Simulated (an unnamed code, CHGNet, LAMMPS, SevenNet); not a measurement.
How well does each level of theory give the elastic constant C11 of rock-salt NiO?

Reference value: 271 GPa (measured, 298 K, no zero-point or thermal correction, measurements of NiO scatter widely, sources range from 224 to 345; as tabulated in Pitike et al. (2020), arXiv:2004.06613).

Task: What do CTIP NiO.ctip, CHGNet 0.3.0, SevenNet-0, SevenNet-l3i5, LDA, PBE, PBEsol give, and how far is each from the reference?

Result: 
| level (code) | value (GPa) | cell (Å³/atom) | difference (%) |
|---|---|---|---|
| CTIP NiO.ctip (LAMMPS) | 217 | 8.73 | -19.9 |
| CHGNet 0.3.0 (CHGNet) | 219 | 9.43 | -19.2 |
| SevenNet-0 (SevenNet) | 242 | 9.41 | -10.7 |
| SevenNet-l3i5 (SevenNet) | 295 | 9.42 | +8.9 |
| LDA (unnamed code) | 431 | 8.38 | +59 |
| PBE (unnamed code) | 337 | 9.21 | +24 |
| PBEsol (unnamed code) | 393 | 8.74 | +45 |

Leaving aside CTIP NiO.ctip, which can be fitted to such values or carry a doubt: The reference is not for a static lattice or low temperature, so close values are not ranked against it. Behind a very large miss there can be another phase or state, or a fault of the measured value (LDA, PBEsol).

The measured value isn't corrected to a static lattice, so vibrations enter the comparison. A static lattice is as a rule stiffer than a warm one, by over a tenth in soft solids. Spin-polarised runs: LDA (opposed moments), PBE (opposed moments), PBEsol (opposed moments). Each level is taken at its own relaxed cell. The unnamed code's density-functional and Hartree–Fock values are scalar-relativistic unless marked +SOC, with PAW data made under PBE.

Empirical potentials (CTIP NiO.ctip) are fitted to chosen data, which need not cover the solid at hand: agreement can be built in, and what lay outside the fit can be far off. Machine-learned potentials (CHGNet 0.3.0, SevenNet-0, SevenNet-l3i5) are trained on DFT data, which may include these solids.

Differences are worked out from the printed values.

The unnamed code is a quantum-chemistry and plane-wave program.
